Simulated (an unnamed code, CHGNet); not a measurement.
# Ladder of methods for the enthalpy of formation of rock-salt NbC

Reference value: -0.733 ± 0.01 eV/atom (measured, 298 K, copied from a table, unchecked, no zero-point or thermal correction; as tabulated in Wang et al. (2021), doi:10.1038/s41598-021-94550-5).

| level (code) | value (eV/atom) | difference (eV/atom) |
|---|---|---|
| CHGNet 0.3.0 (CHGNet) | -0.517 | +0.216 |
| LDA (unnamed code) | -0.628 | +0.105 |
| PBE (unnamed code) | -0.544 | +0.189 |
| PBEsol (unnamed code) | -0.620 | +0.113 |
| PBE0 (unnamed code) | -0.682 | +0.051 |

Closest of these to the reference: PBE0 (+0.051 eV/atom). CHGNet 0.3.0 (+0.216 eV/atom) lies farthest from it. Of these only PBE0 lands within 0.1 eV/atom. All 5 levels lie above the reference.

The reference has no zero-point or thermal correction, while the calculations are for a static lattice, so the differences are not the levels' errors alone.  CHGNet 0.3.0: its training energies hold corrections fitted to measured formation enthalpies for some classes of compounds, but carbides such as NbC get none. PBE0: the run has no spin polarisation, which suits NbC, Nb and graphite, all non-magnetic. Each level is taken at its own relaxed cell. Cutoffs and k meshes differ between the levels. The unnamed code's density-functional and Hartree–Fock values are scalar-relativistic unless marked +SOC, with PAW data made under PBE.

Machine-learned potentials (CHGNet 0.3.0) are trained on DFT data, which may include these solids.

Differences are worked out from the printed values.

The unnamed code is a quantum-chemistry and plane-wave program.
